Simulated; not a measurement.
# MgNH (triplet): SPW92, PBE, revPBE over a scan of the distance N1–Mg2, 6-31G, part 2 of 3

Gaussian basis; 6-31G, all electrons in the functionals.

## 13. PBE, 1.535 Å

File in.yaml:

```yaml
crystal:
  periodic: [false, false, false]
  atoms:
    - {symbol: N, position_ang: [0.000000, 0.000000, 0.174667]}
    - {symbol: Mg, position_ang: [0.000000, 0.000000, -1.360333]}
    - {symbol: H, position_ang: [0.000000, 0.000000, 1.185667]}
basis:
  gaussian: {orbitals: 6-31G}
magnetization: {spin_polarized: true, initial_magnetization: 2}
hamiltonian: {xc: {name: PBE}}
output: {orbitals: {seedname: orbitals}}
```

Launch:

```sh
$ dft run in.yaml --threads 1 --pin off --events-out ev --progress --plain --max-ram 2393MiB
```

The log of the run, shortened:

```text
Functional definition: PBE
  name "PBE"
  cite "Perdew, Burke & Ernzerhof, Phys. Rev. Lett. 77, 3865 (1996) doi:10.1103/PhysRevLett.77.3865"
  parent pbe
[...]
301 factors; integrals over basis functions are off by at most 2.4e-4 eV
[...]
mean field -6939.98145044 eV, -255.0396142153 hartree, gradient 3.4e-5 eV, S^2 2.000972; 1 other end points of the search recorded, 0 dependent functions left out
reference -6939.98148518 eV, -255.0396154919 hartree; 11, 9 occupied and 13, 15 virtual orbitals, 301 factors
Total energy: -6939.98148518 eV, -255.0396154919 hartree
```

It took 0.81 s on 1 thread of Arm Neoverse V2, shared host.

From the report: ⟨S²⟩ of the determinant 2.001 (pure triplet: 2.00).

## 14. PBE, 1.655 Å

File in.yaml:

```yaml
crystal:
  periodic: [false, false, false]
  atoms:
    - {symbol: N, position_ang: [0.000000, 0.000000, 0.214667]}
    - {symbol: Mg, position_ang: [0.000000, 0.000000, -1.440333]}
    - {symbol: H, position_ang: [0.000000, 0.000000, 1.225667]}
basis:
  gaussian: {orbitals: 6-31G}
magnetization: {spin_polarized: true, initial_magnetization: 2}
hamiltonian: {xc: {name: PBE}}
output: {orbitals: {seedname: orbitals}}
```

Launched as before.

The log of the run, shortened:

```text
Functional definition: PBE
  name "PBE"
  cite "Perdew, Burke & Ernzerhof, Phys. Rev. Lett. 77, 3865 (1996) doi:10.1103/PhysRevLett.77.3865"
  parent pbe
[...]
301 factors; integrals over basis functions are off by at most 2.5e-4 eV
[...]
mean field -6941.20152524 eV, -255.0844511371 hartree, gradient 2.8e-5 eV, S^2 2.001045; 1 other end points of the search recorded, 0 dependent functions left out
reference -6941.20156015 eV, -255.0844524201 hartree; 11, 9 occupied and 13, 15 virtual orbitals, 301 factors
Total energy: -6941.20156015 eV, -255.0844524201 hartree
```

Wall time 0.81 s (1 thread of Arm Neoverse V2, shared host).

From the report: ⟨S²⟩ of the determinant 2.001 (pure triplet: 2.00).

## 15. PBE, 1.882 Å

File in.yaml:

```yaml
crystal:
  periodic: [false, false, false]
  atoms:
    - {symbol: N, position_ang: [0.000000, 0.000000, 0.290233]}
    - {symbol: Mg, position_ang: [0.000000, 0.000000, -1.591467]}
    - {symbol: H, position_ang: [0.000000, 0.000000, 1.301233]}
basis:
  gaussian: {orbitals: 6-31G}
magnetization: {spin_polarized: true, initial_magnetization: 2}
hamiltonian: {xc: {name: PBE}}
output: {orbitals: {seedname: orbitals}}
```

The command is unchanged.

The log of the run, shortened:

```text
Functional definition: PBE
  name "PBE"
  cite "Perdew, Burke & Ernzerhof, Phys. Rev. Lett. 77, 3865 (1996) doi:10.1103/PhysRevLett.77.3865"
  parent pbe
[...]
296 factors; integrals over basis functions are off by at most 2.7e-4 eV
[...]
mean field -6941.89616318 eV, -255.1099786107 hartree, gradient 2.2e-5 eV, S^2 2.001252; 4 other end points of the search recorded, 0 dependent functions left out
reference -6941.89619806 eV, -255.1099798924 hartree; 11, 9 occupied and 13, 15 virtual orbitals, 296 factors
Total energy: -6941.89619806 eV, -255.1099798924 hartree
```

It took 1.3 s on 1 thread of Arm Neoverse V2, shared host.

From the report: ⟨S²⟩ of the determinant 2.001 (pure triplet: 2.00).

## 16. PBE, 2.084 Å

File in.yaml:

```yaml
crystal:
  periodic: [false, false, false]
  atoms:
    - {symbol: N, position_ang: [0.000000, 0.000000, 0.357667]}
    - {symbol: Mg, position_ang: [0.000000, 0.000000, -1.726333]}
    - {symbol: H, position_ang: [0.000000, 0.000000, 1.368667]}
basis:
  gaussian: {orbitals: 6-31G}
magnetization: {spin_polarized: true, initial_magnetization: 2}
hamiltonian: {xc: {name: PBE}}
output: {orbitals: {seedname: orbitals}}
```

Same command.

The log of the run, shortened:

```text
Functional definition: PBE
  name "PBE"
  cite "Perdew, Burke & Ernzerhof, Phys. Rev. Lett. 77, 3865 (1996) doi:10.1103/PhysRevLett.77.3865"
  parent pbe
[...]
296 factors; integrals over basis functions are off by at most 2.8e-4 eV
[...]
mean field -6941.69286694 eV, -255.1025076115 hartree, gradient 7.3e-6 eV, S^2 2.001538; 7 other end points of the search recorded, 0 dependent functions left out
reference -6941.69290149 eV, -255.1025088813 hartree; 11, 9 occupied and 13, 15 virtual orbitals, 296 factors
Total energy: -6941.69290149 eV, -255.1025088813 hartree
```

Wall time 1.6 s (1 thread of Arm Neoverse V2, shared host).

From the report: ⟨S²⟩ of the determinant 2.002 (pure triplet: 2.00).

From 1.882 Å: +4.7 kcal/mol.

## 17. PBE, 2.297 Å

File in.yaml:

```yaml
crystal:
  periodic: [false, false, false]
  atoms:
    - {symbol: N, position_ang: [0.000000, 0.000000, 0.428667]}
    - {symbol: Mg, position_ang: [0.000000, 0.000000, -1.868333]}
    - {symbol: H, position_ang: [0.000000, 0.000000, 1.439667]}
basis:
  gaussian: {orbitals: 6-31G}
magnetization: {spin_polarized: true, initial_magnetization: 2}
hamiltonian: {xc: {name: PBE}}
output: {orbitals: {seedname: orbitals}}
```

Same command.

The log of the run, shortened:

```text
Functional definition: PBE
  name "PBE"
  cite "Perdew, Burke & Ernzerhof, Phys. Rev. Lett. 77, 3865 (1996) doi:10.1103/PhysRevLett.77.3865"
  parent pbe
[...]
296 factors; integrals over basis functions are off by at most 3.0e-4 eV
[...]
mean field -6941.23171876 eV, -255.0855607286 hartree, gradient 1.3e-5 eV, S^2 2.019161; 10 other end points of the search recorded, 0 dependent functions left out
reference -6941.23175292 eV, -255.0855619838 hartree; 11, 9 occupied and 13, 15 virtual orbitals, 296 factors
Total energy: -6941.23175292 eV, -255.0855619838 hartree
```

Run time: 2.6 s. Hardware: 1 thread of Arm Neoverse V2, shared host.

From the report: ⟨S²⟩ of the determinant 2.019 (pure triplet: 2.00).

From 1.882 Å: +15.3 kcal/mol.

## 18. PBE, 2.648 Å

File in.yaml:

```yaml
crystal:
  periodic: [false, false, false]
  atoms:
    - {symbol: N, position_ang: [0.000000, 0.000000, 0.545667]}
    - {symbol: Mg, position_ang: [0.000000, 0.000000, -2.102333]}
    - {symbol: H, position_ang: [0.000000, 0.000000, 1.556667]}
basis:
  gaussian: {orbitals: 6-31G}
magnetization: {spin_polarized: true, initial_magnetization: 2}
hamiltonian: {xc: {name: PBE}}
output: {orbitals: {seedname: orbitals}}
```

Same command.

The log of the run, shortened:

```text
Functional definition: PBE
  name "PBE"
  cite "Perdew, Burke & Ernzerhof, Phys. Rev. Lett. 77, 3865 (1996) doi:10.1103/PhysRevLett.77.3865"
  parent pbe
[...]
296 factors; integrals over basis functions are off by at most 3.4e-4 eV
[...]
mean field -6940.79312128 eV, -255.0694425685 hartree, gradient 9.4e-6 eV, S^2 2.024855; 15 other end points of the search recorded, 0 dependent functions left out
reference -6940.79315403 eV, -255.0694437719 hartree; 11, 9 occupied and 13, 15 virtual orbitals, 296 factors
Total energy: -6940.79315403 eV, -255.0694437719 hartree
```

Run time: 4.3 s. Hardware: 1 thread of Arm Neoverse V2, shared host.

From the report: ⟨S²⟩ of the determinant 2.025 (pure triplet: 2.00).

From 1.882 Å: +25.4 kcal/mol.

## 19. PBE, 2.984 Å

File in.yaml:

```yaml
crystal:
  periodic: [false, false, false]
  atoms:
    - {symbol: N, position_ang: [0.000000, 0.000000, 0.657667]}
    - {symbol: Mg, position_ang: [0.000000, 0.000000, -2.326333]}
    - {symbol: H, position_ang: [0.000000, 0.000000, 1.668667]}
basis:
  gaussian: {orbitals: 6-31G}
magnetization: {spin_polarized: true, initial_magnetization: 2}
hamiltonian: {xc: {name: PBE}}
output: {orbitals: {seedname: orbitals}}
```

Launched as before.

The log of the run, shortened:

```text
Functional definition: PBE
  name "PBE"
  cite "Perdew, Burke & Ernzerhof, Phys. Rev. Lett. 77, 3865 (1996) doi:10.1103/PhysRevLett.77.3865"
  parent pbe
[...]
296 factors; integrals over basis functions are off by at most 3.7e-4 eV
[...]
mean field -6940.66029280 eV, -255.0645612118 hartree, gradient 5.5e-5 eV, S^2 2.010240; 21 other end points of the search recorded, 0 dependent functions left out
reference -6940.66032334 eV, -255.0645623340 hartree; 11, 9 occupied and 13, 15 virtual orbitals, 296 factors
Total energy: -6940.66032334 eV, -255.0645623340 hartree
```

Run time: 4.9 s. Hardware: 1 thread of Arm Neoverse V2, shared host.

From the report: ⟨S²⟩ of the determinant 2.010 (pure triplet: 2.00).

From 1.882 Å: +28.5 kcal/mol.

## 20. PBE, 3.548 Å

File in.yaml:

```yaml
crystal:
  periodic: [false, false, false]
  atoms:
    - {symbol: N, position_ang: [0.000000, 0.000000, 0.845667]}
    - {symbol: Mg, position_ang: [0.000000, 0.000000, -2.702333]}
    - {symbol: H, position_ang: [0.000000, 0.000000, 1.856667]}
basis:
  gaussian: {orbitals: 6-31G}
magnetization: {spin_polarized: true, initial_magnetization: 2}
hamiltonian: {xc: {name: PBE}}
output: {orbitals: {seedname: orbitals}}
```

Launched as before.

The log of the run, shortened:

```text
Functional definition: PBE
  name "PBE"
  cite "Perdew, Burke & Ernzerhof, Phys. Rev. Lett. 77, 3865 (1996) doi:10.1103/PhysRevLett.77.3865"
  parent pbe
[...]
296 factors; integrals over basis functions are off by at most 3.8e-4 eV
[...]
mean field -6940.62576406 eV, -255.0632923043 hartree, gradient 2.1e-6 eV, S^2 2.004093; 7 other end points of the search recorded, 0 dependent functions left out
reference -6940.62579537 eV, -255.0632934549 hartree; 11, 9 occupied and 13, 15 virtual orbitals, 296 factors
Total energy: -6940.62579537 eV, -255.0632934549 hartree
```

It took 2 s on 1 thread of Arm Neoverse V2, shared host.

From the report: ⟨S²⟩ of the determinant 2.004 (pure triplet: 2.00).

From 1.882 Å: +29.3 kcal/mol.

## 21. PBE, 4.145 Å

File in.yaml:

```yaml
crystal:
  periodic: [false, false, false]
  atoms:
    - {symbol: N, position_ang: [0.000000, 0.000000, 1.044667]}
    - {symbol: Mg, position_ang: [0.000000, 0.000000, -3.100333]}
    - {symbol: H, position_ang: [0.000000, 0.000000, 2.055667]}
basis:
  gaussian: {orbitals: 6-31G}
magnetization: {spin_polarized: true, initial_magnetization: 2}
hamiltonian: {xc: {name: PBE}}
output: {orbitals: {seedname: orbitals}}
```

Launched as before.

The log of the run, shortened:

```text
Functional definition: PBE
  name "PBE"
  cite "Perdew, Burke & Ernzerhof, Phys. Rev. Lett. 77, 3865 (1996) doi:10.1103/PhysRevLett.77.3865"
  parent pbe
[...]
296 factors; integrals over basis functions are off by at most 3.9e-4 eV
[...]
mean field -6940.60737675 eV, -255.0626165829 hartree, gradient 4.5e-6 eV, S^2 2.003650; 6 other end points of the search recorded, 0 dependent functions left out
reference -6940.60740911 eV, -255.0626177722 hartree; 11, 9 occupied and 13, 15 virtual orbitals, 296 factors
Total energy: -6940.60740911 eV, -255.0626177722 hartree
```

Run time: 2 s. Hardware: 1 thread of Arm Neoverse V2, shared host.

From the report: ⟨S²⟩ of the determinant 2.004 (pure triplet: 2.00).

From 1.882 Å: +29.7 kcal/mol.

## 22. PBE, 5.162 Å

File in.yaml:

```yaml
crystal:
  periodic: [false, false, false]
  atoms:
    - {symbol: N, position_ang: [0.000000, 0.000000, 1.383667]}
    - {symbol: Mg, position_ang: [0.000000, 0.000000, -3.778333]}
    - {symbol: H, position_ang: [0.000000, 0.000000, 2.394667]}
basis:
  gaussian: {orbitals: 6-31G}
magnetization: {spin_polarized: true, initial_magnetization: 2}
hamiltonian: {xc: {name: PBE}}
output: {orbitals: {seedname: orbitals}}
```

Launched as before.

The log of the run, shortened:

```text
Functional definition: PBE
  name "PBE"
  cite "Perdew, Burke & Ernzerhof, Phys. Rev. Lett. 77, 3865 (1996) doi:10.1103/PhysRevLett.77.3865"
  parent pbe
[...]
296 factors; integrals over basis functions are off by at most 3.9e-4 eV
[...]
mean field -6940.57541397 eV, -255.0614419725 hartree, gradient 1.1e-5 eV, S^2 2.003292; 7 other end points of the search recorded, 0 dependent functions left out
reference -6940.57544646 eV, -255.0614431664 hartree; 11, 9 occupied and 13, 15 virtual orbitals, 296 factors
Total energy: -6940.57544646 eV, -255.0614431664 hartree
```

Wall time 3.3 s (1 thread of Arm Neoverse V2, shared host).

From the report: ⟨S²⟩ of the determinant 2.003 (pure triplet: 2.00).

From 1.882 Å: +30.5 kcal/mol.

## 23. PBE, 6.258 Å

File in.yaml:

```yaml
crystal:
  periodic: [false, false, false]
  atoms:
    - {symbol: N, position_ang: [0.000000, 0.000000, 1.749000]}
    - {symbol: Mg, position_ang: [0.000000, 0.000000, -4.509000]}
    - {symbol: H, position_ang: [0.000000, 0.000000, 2.760000]}
basis:
  gaussian: {orbitals: 6-31G}
magnetization: {spin_polarized: true, initial_magnetization: 2}
hamiltonian: {xc: {name: PBE}}
output: {orbitals: {seedname: orbitals}}
```

Same command.

The log of the run, shortened:

```text
Functional definition: PBE
  name "PBE"
  cite "Perdew, Burke & Ernzerhof, Phys. Rev. Lett. 77, 3865 (1996) doi:10.1103/PhysRevLett.77.3865"
  parent pbe
[...]
296 factors; integrals over basis functions are off by at most 4.0e-4 eV
[...]
mean field -6940.55799005 eV, -255.0608016551 hartree, gradient 9.5e-6 eV, S^2 2.003152; 5 other end points of the search recorded, 0 dependent functions left out
reference -6940.55802371 eV, -255.0608028922 hartree; 11, 9 occupied and 13, 15 virtual orbitals, 296 factors
Total energy: -6940.55802371 eV, -255.0608028922 hartree
```

It took 2.4 s on 1 thread of Arm Neoverse V2, shared host.

From the report: ⟨S²⟩ of the determinant 2.003 (pure triplet: 2.00).

From 1.882 Å: +30.9 kcal/mol.

## 24. revPBE, 1.535 Å

File in.yaml:

```yaml
crystal:
  periodic: [false, false, false]
  atoms:
    - {symbol: N, position_ang: [0.000000, 0.000000, 0.174667]}
    - {symbol: Mg, position_ang: [0.000000, 0.000000, -1.360333]}
    - {symbol: H, position_ang: [0.000000, 0.000000, 1.185667]}
basis:
  gaussian: {orbitals: 6-31G}
magnetization: {spin_polarized: true, initial_magnetization: 2}
hamiltonian: {xc: {name: revPBE}}
```

Launched as before.

The log of the run, shortened:

```text
Functional definition: revPBE
  name "revPBE"
  cite "Zhang & Yang, Phys. Rev. Lett. 80, 890 (1998) doi:10.1103/PhysRevLett.80.890"
  cite "Perdew, Burke & Ernzerhof, Phys. Rev. Lett. 77, 3865 (1996) doi:10.1103/PhysRevLett.77.3865"
[...]
301 factors; integrals over basis functions are off by at most 2.4e-4 eV
[...]
mean field -6943.54353430 eV, -255.1705183827 hartree, gradient 4.1e-5 eV, S^2 2.001034; 1 other end points of the search recorded, 0 dependent functions left out
reference -6943.54357745 eV, -255.1705199684 hartree; 11, 9 occupied and 13, 15 virtual orbitals, 301 factors
Total energy: -6943.54357745 eV, -255.1705199684 hartree
```

Run time: 0.81 s. Hardware: 1 thread of Arm Neoverse V2, shared host.

From the report: ⟨S²⟩ of the determinant 2.001 (pure triplet: 2.00).

## 25. revPBE, 1.655 Å

File in.yaml:

```yaml
crystal:
  periodic: [false, false, false]
  atoms:
    - {symbol: N, position_ang: [0.000000, 0.000000, 0.214667]}
    - {symbol: Mg, position_ang: [0.000000, 0.000000, -1.440333]}
    - {symbol: H, position_ang: [0.000000, 0.000000, 1.225667]}
basis:
  gaussian: {orbitals: 6-31G}
magnetization: {spin_polarized: true, initial_magnetization: 2}
hamiltonian: {xc: {name: revPBE}}
```

The command is unchanged.

The log of the run, shortened:

```text
Functional definition: revPBE
  name "revPBE"
  cite "Zhang & Yang, Phys. Rev. Lett. 80, 890 (1998) doi:10.1103/PhysRevLett.80.890"
  cite "Perdew, Burke & Ernzerhof, Phys. Rev. Lett. 77, 3865 (1996) doi:10.1103/PhysRevLett.77.3865"
[...]
301 factors; integrals over basis functions are off by at most 2.5e-4 eV
[...]
mean field -6944.79467437 eV, -255.2164969321 hartree, gradient 4.0e-5 eV, S^2 2.001109; 1 other end points of the search recorded, 0 dependent functions left out
reference -6944.79471773 eV, -255.2164985256 hartree; 11, 9 occupied and 13, 15 virtual orbitals, 301 factors
Total energy: -6944.79471773 eV, -255.2164985256 hartree
```

It took 0.81 s on 1 thread of Arm Neoverse V2, shared host.

From the report: ⟨S²⟩ of the determinant 2.001 (pure triplet: 2.00).

[end of part 2 of 3]
